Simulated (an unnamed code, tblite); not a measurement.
**The cluster CrO₂−: which spin state is lowest**

Is the doublet the ground state of the cluster CrO₂−? Other spin states are computed and compared level by level.

Method: as each input shows; program: unnamed code, Gaussian basis.

Plan: quartet, relaxed (GFN1-xTB, GFN2-xTB, PBE0-D4/def2-TZVPD, PBE-D4/def2-TZVPD, r2SCAN-D4/def2-TZVPD, B3LYP-D4/def2-TZVPD, B2PLYP/def2-TZVPD, CAM-B3LYP-D4/def2-TZVPD, r2SCAN0-D4/def2-TZVPD, r2SCANh-D4/def2-TZVPD, HF/STO-3G, CCSD(T)/def2-TZVPPD, MP2/def2-TZVPD, RPA/def2-TZVPD); sextet, relaxed (GFN1-xTB, GFN2-xTB, PBE0-D4/def2-TZVPD, PBE-D4/def2-TZVPD, r2SCAN-D4/def2-TZVPD, B3LYP-D4/def2-TZVPD, B2PLYP/def2-TZVPD, CAM-B3LYP-D4/def2-TZVPD, r2SCAN0-D4/def2-TZVPD, r2SCANh-D4/def2-TZVPD, HF/STO-3G, CCSD(T)/def2-TZVPPD, MP2/def2-TZVPD, RPA/def2-TZVPD); the doublet's energies come from earlier runs.

1 further run of the same task is left out (for a known fault of the program).

## 1. The geometry

The geometry is that of the doublet, from an earlier relaxation (PBE0-D4/def2-TZVPD). At that level it is the lowest of the isomers that a small search found.

3 atoms, charge -1, spin multiplicity 2.

Atoms are counted from 1 here; the program's logs count them from 0.

Bond lengths: Cr1–O2 1.624 Å, Cr1–O3 1.624 Å. Angles: O2–Cr1–O3 136.6°.

No spin-orbit coupling is included. The ion is computed in the gas phase, without counter-ions or solvent.

## 2. Relaxing the quartet

Input file in.yaml:

```yaml
crystal:
  periodic: [false, false, false]
  atoms:
    - {symbol: Cr, position_ang: [-0.384130, -0.002737, 0.113655]}
    - {symbol: O, position_ang: [0.211818, -1.507042, -0.026359]}
    - {symbol: O, position_ang: [0.172322, 1.509768, -0.087296]}
basis:
  gaussian: {orbitals: def2-TZVPD}
total_charge: -1
magnetization: {spin_polarized: true, initial_magnetization: 3}
hamiltonian: {xc: pbe0, dispersion: d4}
scf: {lower_state_search: "off"}
output: {orbitals: {seedname: orbitals}}
relax: {f_tol: 0.02, max_steps: 100}
```

On the command line:

```bash
$ dft run in.yaml --threads 2 --pin off --events-out ev --progress --plain --max-ram 4352MiB
```

What it wrote (excerpt; [...] marks lines left out):

```text
Functional definition: PBE0
  name "PBE0"
  cite "Adamo & Barone, J. Chem. Phys. 110, 6158 (1999) doi:10.1063/1.478522"
  cite "Perdew, Burke & Ernzerhof, Phys. Rev. Lett. 77, 3865 (1996) doi:10.1103/PhysRevLett.77.3865"
  parent pbe
[...]
864 factors; their error is unknown
[...]
mean field -32508.90501046 eV, -1194.6802238071 hartree, gradient 6.9e-6 eV, S^2 3.842440; 0 other end points of the search recorded, 0 dependent functions left out
[...]
reference -32508.90504548 eV, -1194.6802250941 hartree; 22, 19 occupied and 106, 109 virtual orbitals, 864 factors
[...]
relax step   5: F+E_penalty+E_count = -32508.96513709 eV  Δ(F+E_penalty+E_count) = -7.565e-4 eV  max|allowed force component| = 6.950e-4 eV/Å  Δτ_max = 0.0112 Å  (27 SCF iters, accepted)
Total energy: -32508.96517193 eV, -1194.6824347004 hartree
Atom 0 at    -0.367031    -0.002615     0.108596 Å, force     0.000695     0.000005    -0.000206 eV/Å
Atom 1 at     0.203612    -1.533323    -0.023300 Å, force    -0.000345    -0.000175     0.000106 eV/Å
Atom 2 at     0.163429     1.535927    -0.085296 Å, force    -0.000350     0.000170     0.000099 eV/Å
Dipole moment:    -0.261108    -0.001858     0.077255 e Å
Checks for a lower state left out: stability, starts, cluster_reference, orbital_swaps, neighbouring_geometries, increment
```

It took 13 s on 2 threads of Arm Neoverse V1, shared host.

Step by step: (the energy doesn't fall at every step)

```
step  energy from step 1 (eV)  largest force component (eV/Å)
   1                   0.0000                          0.5148
   2                  -0.0057                          0.2557
   3                  -0.0085                          0.0913
   4                  -0.0069                          0.2762
   5                  -0.0093                          0.0007
```

Close pairs (by a distance rule), those that changed most:

```
  bond  before (Å)  after (Å)  change (Å)
Cr1–O3       1.624      1.639      +0.015
Cr1–O2       1.624      1.639      +0.015
```

## 3. Quartet, GFN1-xTB

Tight binding, by tblite at 300 K electronic temperature and without a spin-polarisation term:

```python
tblite.interface.Calculator('GFN1-xTB', numbers, positions, charge=-1, uhf=3).singlepoint()
```

Energy -310.9711 eV.

## 4. Quartet, GFN2-xTB

Tight binding, by tblite at 300 K electronic temperature and without a spin-polarisation term:

```python
tblite.interface.Calculator('GFN2-xTB', numbers, positions, charge=-1, uhf=3).singlepoint()
```

Energy -279.7368 eV.

## 5. Quartet, PBE0-D4/def2-TZVPD

start.molden holds the orbitals of an earlier run on this state, given as this run's starting guess.

Input file in.yaml:

```yaml
crystal:
  periodic: [false, false, false]
  atoms:
    - {symbol: Cr, position_ang: [-0.367031, -0.002615, 0.108596]}
    - {symbol: O, position_ang: [0.203612, -1.533323, -0.023300]}
    - {symbol: O, position_ang: [0.163429, 1.535927, -0.085296]}
basis:
  gaussian: {orbitals: def2-TZVPD, initial_orbitals: start.molden}
total_charge: -1
magnetization: {spin_polarized: true, initial_magnetization: 3}
hamiltonian: {xc: pbe0, dispersion: d4}
output: {orbitals: {seedname: orbitals}}
```

The command is unchanged.

What it wrote (excerpt; [...] marks lines left out):

```text
Functional definition: PBE0
  name "PBE0"
  cite "Adamo & Barone, J. Chem. Phys. 110, 6158 (1999) doi:10.1063/1.478522"
  cite "Perdew, Burke & Ernzerhof, Phys. Rev. Lett. 77, 3865 (1996) doi:10.1103/PhysRevLett.77.3865"
  parent pbe
[...]
864 factors; their error is unknown
[...]
mean field -32508.91468540 eV, -1194.6805793547 hartree, gradient 2.0e-5 eV, S^2 3.853073; 1 other end points of the search recorded, 0 dependent functions left out
reference -32508.91472024 eV, -1194.6805806352 hartree; 22, 19 occupied and 106, 109 virtual orbitals, 864 factors
Total energy: -32508.96517193 eV, -1194.6824347003 hartree
```

It took 3.6 s on 2 threads of Arm Neoverse V1, shared host.

Report: HOMO -0.62 eV, LUMO 3.08 eV (over both spins); ⟨S²⟩ 3.853 (pure: 3.75).

## 6. Quartet, PBE-D4/def2-TZVPD

in.yaml: that of step 5 with these lines changed.

```diff
@@ -10,3 +10,4 @@
 magnetization: {spin_polarized: true, initial_magnetization: 3}
-hamiltonian: {xc: pbe0, dispersion: d4}
+hamiltonian: {xc: pbe, dispersion: d4}
+scf: {omitted_lower_state_checks: [starts]}
 output: {orbitals: {seedname: orbitals}}
```

Same command.

What it wrote (excerpt; [...] marks lines left out):

```text
Functional definition: PBE
  name "PBE"
  cite "Perdew, Burke & Ernzerhof, Phys. Rev. Lett. 77, 3865 (1996) doi:10.1103/PhysRevLett.77.3865"
  parent pbe
[...]
810 factors; their error is unknown
[...]
mean field -32510.00333168 eV, -1194.7205863676 hartree, gradient 1.7e-5 eV, S^2 3.803115; 0 other end points of the search recorded, 0 dependent functions left out
reference -32510.00337866 eV, -1194.7205880939 hartree; 22, 19 occupied and 106, 109 virtual orbitals, 810 factors
Total energy: -32510.06389996 eV, -1194.7228122109 hartree
Checks for a lower state left out: starts
```

It took 2.6 s on 2 threads of Arm Neoverse V1, shared host.

From the report: HOMO 0.56 eV, LUMO 2.19 eV (over both spins); ⟨S²⟩ 3.803 (pure: 3.75). Doubts: highest occupied level lies above zero.

## 7. Quartet, r2SCAN-D4/def2-TZVPD

in.yaml: that of step 6 with these lines changed.

```diff
@@ -10,3 +10,3 @@
 magnetization: {spin_polarized: true, initial_magnetization: 3}
-hamiltonian: {xc: pbe, dispersion: d4}
+hamiltonian: {xc: r2scan, dispersion: d4}
 scf: {omitted_lower_state_checks: [starts]}
```

Launched as before.

What it wrote (excerpt; [...] marks lines left out):

```text
Functional definition: r2SCAN
  name "r2SCAN"
  cite "Furness, Kaplan, Ning, Perdew & Sun, J. Phys. Chem. Lett. 11, 8208 (2020) doi:10.1021/acs.jpclett.0c02405"
  cite "Furness, Kaplan, Ning, Perdew & Sun, J. Phys. Chem. Lett. 11, 9248 (2020) doi:10.1021/acs.jpclett.0c03077"
  parent r2scan
[...]
810 factors; their error is unknown
[...]
mean field -32517.30489758 eV, -1194.9889139653 hartree, gradient 1.6e-5 eV, S^2 3.848268; 0 other end points of the search recorded, 0 dependent functions left out
reference -32517.30492956 eV, -1194.9889151405 hartree; 22, 19 occupied and 106, 109 virtual orbitals, 810 factors
Total energy: -32517.31794740 eV, -1194.9893935370 hartree
Checks for a lower state left out: starts
```

It took 6 s on 2 threads of Arm Neoverse V1, shared host.

HOMO 0.20 eV, LUMO 2.51 eV (over both spins); ⟨S²⟩ 3.848 (pure: 3.75). Doubts: highest occupied level lies above zero.

## 8. Quartet, B3LYP-D4/def2-TZVPD

in.yaml: that of step 7 with these lines changed.

```diff
@@ -10,3 +10,3 @@
 magnetization: {spin_polarized: true, initial_magnetization: 3}
-hamiltonian: {xc: r2scan, dispersion: d4}
+hamiltonian: {xc: {name: B3LYP}, dispersion: d4}
 scf: {omitted_lower_state_checks: [starts]}
```

The command is unchanged.

What it wrote (excerpt; [...] marks lines left out):

```text
Functional definition: B3LYP
  name "B3LYP"
  cite "Stephens, Devlin, Chabalowski & Frisch, J. Phys. Chem. 98, 11623 (1994) doi:10.1021/j100096a001"
  cite "Becke, Phys. Rev. A 38, 3098 (1988) doi:10.1103/PhysRevA.38.3098"
  cite "Lee, Yang & Parr, Phys. Rev. B 37, 785 (1988) doi:10.1103/PhysRevB.37.785"
  cite "Vosko, Wilk & Nusair, Can. J. Phys. 58, 1200 (1980) doi:10.1139/p80-159"
[...]
855 factors; their error is unknown
[...]
mean field -32519.97553643 eV, -1195.0870581329 hartree, gradient 9.6e-6 eV, S^2 3.820902; 0 other end points of the search recorded, 0 dependent functions left out
reference -32519.97573923 eV, -1195.0870655856 hartree; 22, 19 occupied and 106, 109 virtual orbitals, 855 factors
Total energy: -32520.07539792 eV, -1195.0907279746 hartree
Checks for a lower state left out: starts
```

Wall time 3.8 s (2 threads of Arm Neoverse V1, shared host).

Report: HOMO -0.37 eV, LUMO 2.52 eV (over both spins); ⟨S²⟩ 3.821 (pure: 3.75).

## 9. Quartet, B2PLYP/def2-TZVPD

in.yaml: that of step 8 with these lines changed.

```diff
@@ -10,4 +10,3 @@
 magnetization: {spin_polarized: true, initial_magnetization: 3}
-hamiltonian: {xc: {name: B3LYP}, dispersion: d4}
+hamiltonian: {xc: {name: B2PLYP}}
 scf: {omitted_lower_state_checks: [starts]}
-output: {orbitals: {seedname: orbitals}}
```

Same command.

What it wrote (excerpt; [...] marks lines left out):

```text
Functional definition: B2PLYP
  name "B2PLYP"
  cite "Grimme, J. Chem. Phys. 124, 034108 (2006) doi:10.1063/1.2148954"
  cite "Becke, Phys. Rev. A 38, 3098 (1988) doi:10.1103/PhysRevA.38.3098"
  cite "Lee, Yang & Parr, Phys. Rev. B 37, 785 (1988) doi:10.1103/PhysRevB.37.785"
[...]
957 factors; integrals over basis functions are off by at most 4.9e-4 eV
[...]
mean field -32502.34760593 eV, -1194.4392436356 hartree, gradient 6.4e-6 eV, S^2 3.914279; 0 other end points of the search recorded, 0 dependent functions left out
7 core orbitals not correlated: weight in the atoms' cores, before any rotation towards them, 1.000 or more for the frozen orbitals, at most 0.000 for the correlated occupied ones
reference -32502.34773333 eV, -1194.4392483174 hartree; 15, 12 occupied and 106, 109 virtual orbitals, 957 factors
second order -35.36919780 eV of doubles, -0.00000000 eV of singles
Total energy: -32511.89741674 eV, -1194.7901927095 hartree
Checks for a lower state left out: starts
```

It took 5.5 s on 2 threads of Arm Neoverse V1, shared host.

⟨S²⟩ 3.914 (pure: 3.75). Doubts: spin contamination.

## 10. Quartet, CAM-B3LYP-D4/def2-TZVPD

in.yaml: that of step 9 with these lines changed.

```diff
@@ -10,3 +10,4 @@
 magnetization: {spin_polarized: true, initial_magnetization: 3}
-hamiltonian: {xc: {name: B2PLYP}}
+hamiltonian: {xc: {name: CAM-B3LYP}, dispersion: d4}
 scf: {omitted_lower_state_checks: [starts]}
+output: {orbitals: {seedname: orbitals}}
```

Launched as before.

What it wrote (excerpt; [...] marks lines left out):

```text
Functional definition: CAM-B3LYP
  name "CAM-B3LYP"
  cite "Yanai, Tew & Handy, Chem. Phys. Lett. 393, 51 (2004) doi:10.1016/j.cplett.2004.06.011"
  cite "Iikura, Tsuneda, Yanai & Hirao, J. Chem. Phys. 115, 3540 (2001) doi:10.1063/1.1383587"
  cite "Becke, Phys. Rev. A 38, 3098 (1988) doi:10.1103/PhysRevA.38.3098"
  cite "Lee, Yang & Parr, Phys. Rev. B 37, 785 (1988) doi:10.1103/PhysRevB.37.785"
[...]
855 factors; their error is unknown
213 factors; integrals over basis functions are off by at most 3.8e-5 eV
[...]
mean field -32519.17476891 eV, -1195.0576304691 hartree, gradient 1.7e-5 eV, S^2 3.823547; 0 other end points of the search recorded, 0 dependent functions left out
reference -32519.17486664 eV, -1195.0576340607 hartree; 22, 19 occupied and 106, 109 virtual orbitals, 855 factors
Total energy: -32519.22633160 eV, -1195.0595253629 hartree
Checks for a lower state left out: starts
```

Run time: 4.4 s. Hardware: 2 threads of Arm Neoverse V1, shared host.

HOMO -1.91 eV, LUMO 3.29 eV (over both spins); ⟨S²⟩ 3.824 (pure: 3.75).

## 11. Quartet, r2SCAN0-D4/def2-TZVPD

in.yaml: that of step 10 with these lines changed.

```diff
@@ -10,3 +10,3 @@
 magnetization: {spin_polarized: true, initial_magnetization: 3}
-hamiltonian: {xc: {name: CAM-B3LYP}, dispersion: d4}
+hamiltonian: {xc: {name: r2SCAN0}, dispersion: d4}
 scf: {omitted_lower_state_checks: [starts]}
```

The command is unchanged.

What it wrote (excerpt; [...] marks lines left out):

```text
Functional definition: r2SCAN0
  name "r2SCAN0"
  cite "Bursch, Neugebauer, Ehlert & Grimme, J. Chem. Phys. 156, 134105 (2022) doi:10.1063/5.0086040"
  cite "Furness, Kaplan, Ning, Perdew & Sun, J. Phys. Chem. Lett. 11, 8208 (2020) doi:10.1021/acs.jpclett.0c02405"
  cite "Furness, Kaplan, Ning, Perdew & Sun, J. Phys. Chem. Lett. 11, 9248 (2020) doi:10.1021/acs.jpclett.0c03077"
  parent r2scan
[...]
864 factors; their error is unknown
[...]
mean field -32514.66650852 eV, -1194.8919549555 hartree, gradient 1.3e-5 eV, S^2 3.899825; 0 other end points of the search recorded, 0 dependent functions left out
reference -32514.66653152 eV, -1194.8919558008 hartree; 22, 19 occupied and 106, 109 virtual orbitals, 864 factors
Total energy: -32514.68231780 eV, -1194.8925359360 hartree
Checks for a lower state left out: starts
```

It took 7 s on 2 threads of Arm Neoverse V1, shared host.

HOMO -0.93 eV, LUMO 3.13 eV (over both spins); ⟨S²⟩ 3.900 (pure: 3.75).

## 12. Quartet, r2SCANh-D4/def2-TZVPD

in.yaml: that of step 11 with these lines changed.

```diff
@@ -10,3 +10,3 @@
 magnetization: {spin_polarized: true, initial_magnetization: 3}
-hamiltonian: {xc: {name: r2SCAN0}, dispersion: d4}
+hamiltonian: {xc: {name: r2SCANh}, dispersion: d4}
 scf: {omitted_lower_state_checks: [starts]}
```

The command is unchanged.

What it wrote (excerpt; [...] marks lines left out):

```text
Functional definition: r2SCANh
  name "r2SCANh"
  cite "Bursch, Neugebauer, Ehlert & Grimme, J. Chem. Phys. 156, 134105 (2022) doi:10.1063/5.0086040"
  cite "Furness, Kaplan, Ning, Perdew & Sun, J. Phys. Chem. Lett. 11, 8208 (2020) doi:10.1021/acs.jpclett.0c02405"
  cite "Furness, Kaplan, Ning, Perdew & Sun, J. Phys. Chem. Lett. 11, 9248 (2020) doi:10.1021/acs.jpclett.0c03077"
  parent r2scan
[...]
810 factors; their error is unknown
[...]
mean field -32516.21226813 eV, -1194.9487605736 hartree, gradient 2.0e-5 eV, S^2 3.867950; 0 other end points of the search recorded, 0 dependent functions left out
reference -32516.21229624 eV, -1194.9487616066 hartree; 22, 19 occupied and 106, 109 virtual orbitals, 810 factors
Total energy: -32516.22639896 eV, -1194.9492798718 hartree
Checks for a lower state left out: starts
```

Wall time 7 s (2 threads of Arm Neoverse V1, shared host).

From the report: HOMO -0.25 eV, LUMO 2.90 eV (over both spins); ⟨S²⟩ 3.868 (pure: 3.75).

[end of part 1 of 3]
